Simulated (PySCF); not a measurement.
# CH3 (methyl radical) at UPBE0/cc-pVTZ

Aim: the vertical doublet–quartet gap of CH3 (methyl radical) at UPBE0/cc-pVTZ, from 2 runs. 

The calculation is run with PySCF 2.14.0.

4 further runs of the same task are left out: 4 set aside as unsound or not needed. Runs told in other sessions of the task aren't counted.

## (1) The molecule

CH3: 4 atoms, total charge 0, spin state doublet. SMILES: `[CH3]`. The shape is that of a PBE0-D4/def2-TZVP optimisation.

Bond lengths: C1–H2 1.080 Å, C1–H3 1.080 Å, C1–H4 1.080 Å. Angles: H2–C1–H3 120.0°, H2–C1–H4 120.0°, H3–C1–H4 120.0°.

## (2) A single-point energy at UPBE0/cc-pVTZ

The input, input.py:

```python
# [CH3]
from pyscf import gto, dft

mol = gto.Mole()
mol.atom = '''
C      0.000000     0.000000     0.000000
H      0.172343     1.704344     1.109647
H     -1.669006    -0.316718    -1.131379
H      1.496663    -1.387626     0.021543
'''
mol.spin = 1
mol.unit = 'bohr'
mol.verbose = 4
mol.basis = 'cc-pvtz'
mol.max_memory = 1860
mol.build()

mf = dft.UKS(mol)
mf.xc = 'pbe0'
mf.grids.level = 5
mf.conv_tol = 1e-10
mf.kernel()
if not mf.converged:
    mf = mf.newton().run(mf.mo_coeff, mf.mo_occ)

etot = mf.e_tot
print('Final energy', etot)
```

Command:

```
$ OMP_NUM_THREADS=1 python input.py
```

Standard output:

```text
PySCF version 2.14.0

[INPUT] num. atoms = 4
[INPUT] num. electrons = 9
[INPUT] charge = 0
[INPUT] spin (= nelec alpha-beta = 2S) = 1
[INPUT] symmetry False subgroup None
[INPUT] Mole.unit = bohr
[INPUT] Symbol           X                Y                Z      unit          X                Y                Z       unit  Magmom
[INPUT]  1 C      0.000000000000   0.000000000000   0.000000000000 AA    0.000000000000   0.000000000000   0.000000000000 Bohr   0.0
[INPUT]  2 H      0.091199988062   0.901900004368   0.587199904566 AA    0.172343000000   1.704344000000   1.109647000000 Bohr   0.0
[INPUT]  3 H     -0.883199940089  -0.167599947888  -0.598699983713 AA   -1.669006000000  -0.316718000000  -1.131379000000 Bohr   0.0
[INPUT]  4 H      0.791999952027  -0.734300056480   0.011400064655 AA    1.496663000000  -1.387626000000   0.021543000000 Bohr   0.0

nuclear repulsion = 9.66758571548452
number of shells = 27
number of NR pGTOs = 90
number of NR cGTOs = 72
basis = cc-pvtz
ecp = {}

******** <class 'pyscf.dft.uks.UKS'> ********
method = UKS
initial guess = minao
damping factor = 0
level_shift factor = 0
DIIS = <class 'pyscf.scf.diis.CDIIS'>
diis_start_cycle = 1
diis_space = 8
diis_damp = 0
SCF conv_tol = 1e-10
SCF conv_tol_grad = None
SCF max_cycles = 50
direct_scf = True
direct_scf_tol = 1e-13
number electrons alpha = 5  beta = 4
XC library pyscf.dft.libxc version 7.0.0
    S. Lehtola, C. Steigemann, M. J.T. Oliveira, and M. A.L. Marques.,  SoftwareX 7, 1–5 (2018)
XC functionals = pbe0
radial grids:
    Treutler-Ahlrichs [JCP 102, 346 (1995); DOI:10.1063/1.469408] (M4) radial grids

becke partition: Becke, JCP 88, 2547 (1988); DOI:10.1063/1.454033
pruning grids: <function nwchem_prune>
grids dens level: 5
symmetrized grids: False
atomic radii adjust function: <function treutler_atomic_radii_adjust>
small_rho_cutoff = 0
Set gradient conv threshold to 1e-05
tot grids = 113600
init E= -39.6075854518107
[... the frontier-level lines of each cycle are left out ...]

cycle= 1 E= -39.7907475685928  delta_E= -0.183  |g|= 0.117  |ddm|= 0.767
cycle= 2 E= -39.7940406528506  delta_E= -0.00329  |g|= 0.0929  |ddm|= 0.116
cycle= 3 E= -39.7985525986432  delta_E= -0.00451  |g|= 0.0129  |ddm|= 0.0603
cycle= 4 E= -39.7986711753622  delta_E= -0.000119  |g|= 0.00204  |ddm|= 0.0101
cycle= 5 E= -39.79867744933  delta_E= -6.27e-06  |g|= 0.000494  |ddm|= 0.00324
cycle= 6 E= -39.7986778288862  delta_E= -3.8e-07  |g|= 4.01e-05  |ddm|= 0.000908
cycle= 7 E= -39.7986778315384  delta_E= -2.65e-09  |g|= 3.19e-06  |ddm|= 8.63e-05
cycle= 8 E= -39.7986778315525  delta_E= -1.41e-11  |g|= 2.52e-07  |ddm|= 7.22e-06
Extra cycle  E= -39.7986778315527  delta_E= -1.99e-13  |g|= 6.3e-08  |ddm|= 3.25e-07
converged SCF energy = -39.7986778315527  <S^2> = 0.75465959  2S+1 = 2.0046542
Final energy -39.79867783155268
```

Run time: 6 s. Hardware: 1 thread of Arm Neoverse V2, shared host; peak memory 0.35 GiB.

## (3) The quartet, same level

The input, job.py:

```python
from pyscf import gto, dft

system = gto.Mole()
system.atom = '''
C    0.000000   0.000000   0.000000
H    0.091200   0.901900   0.587200
H   -0.883200  -0.167600  -0.598700
H    0.792000  -0.734300   0.011400
'''
system.basis = 'cc-pvtz'
system.verbose = 3
system.max_memory = 1860
system.spin = 3
system.build()

mf = dft.UKS(system, xc='pbe0')
mf.grids.level = 5
mf.conv_tol = 1e-10
mf.kernel()
if not mf.converged:
    mf = mf.newton().run(mf.mo_coeff, mf.mo_occ)

e_final = mf.e_tot
print('E(%s) = %.9f' % ('PBE0', e_final))
```

Command:

```
$ OMP_NUM_THREADS=1 python job.py
```

Standard output:

```text
WARN: HOMO 0.0369225462903664 >= LUMO -0.458752527469772

WARN: HOMO -0.0857414995319541 >= LUMO -0.44577587653135

WARN: HOMO -0.0681920565132206 >= LUMO -0.392341217209403

WARN: HOMO -0.0674914605915067 >= LUMO -0.384623410976388

WARN: HOMO -0.0673822807177586 >= LUMO -0.383712772896269

WARN: HOMO -0.0673367544382408 >= LUMO -0.382219328150587

WARN: HOMO -0.0671592642076302 >= LUMO -0.381116818262537

WARN: HOMO -0.0669680401209138 >= LUMO -0.379786909871532

WARN: HOMO -0.0669608855894364 >= LUMO -0.378499609947779

WARN: HOMO -0.0671221738419678 >= LUMO -0.375123829354694

WARN: HOMO -0.0664474203688581 >= LUMO -0.380222691817462

WARN: HOMO -0.0668798148024106 >= LUMO -0.376122233796465

WARN: HOMO -0.0667791560552562 >= LUMO -0.37685192731796

WARN: HOMO -0.0667777832512471 >= LUMO -0.376943051528764

WARN: HOMO -0.0667767544614879 >= LUMO -0.376993234440713

WARN: HOMO -0.0667833673486129 >= LUMO -0.376961708741643

WARN: HOMO -0.0667842167333941 >= LUMO -0.376955997599048

WARN: HOMO -0.0667840412565965 >= LUMO -0.376958475178995

WARN: HOMO -0.0667844902504253 >= LUMO -0.376956926484077

converged SCF energy = -39.3943342937388  <S^2> = 3.7537232  2S+1 = 4.0018612
E(PBE0) = -39.394334294
```

It took 11 s on 1 thread of Arm Neoverse V2, shared host; peak memory 0.35 GiB.

## (4) Outcome

At UPBE0/cc-pVTZ:

| quantity | value |
| --- | --- |
| doublet: total energy | -39.79868 Eh |
| doublet: dipole moment | 0.00 D |
| doublet: HOMO energy (highest over α and β) | -6.78 eV |
| doublet: LUMO energy (lowest over α and β) | -1.41 eV |
| doublet: ⟨S²⟩ | 0.755 |
| quartet: total energy | -39.39433 Eh |
| quartet: dipole moment | 1.56 D |
| quartet: HOMO energy (highest over α and β) | -1.82 eV |
| quartet: ⟨S²⟩ | 3.754 |
| vertical energy of the quartet above the doublet | 11.003 eV |

At this shape the quartet lies 11.00 eV (1062 kJ/mol) above the doublet. Mulliken charges (doublet) run from -0.37 on C1 to +0.12 on H2; they depend strongly on the basis.
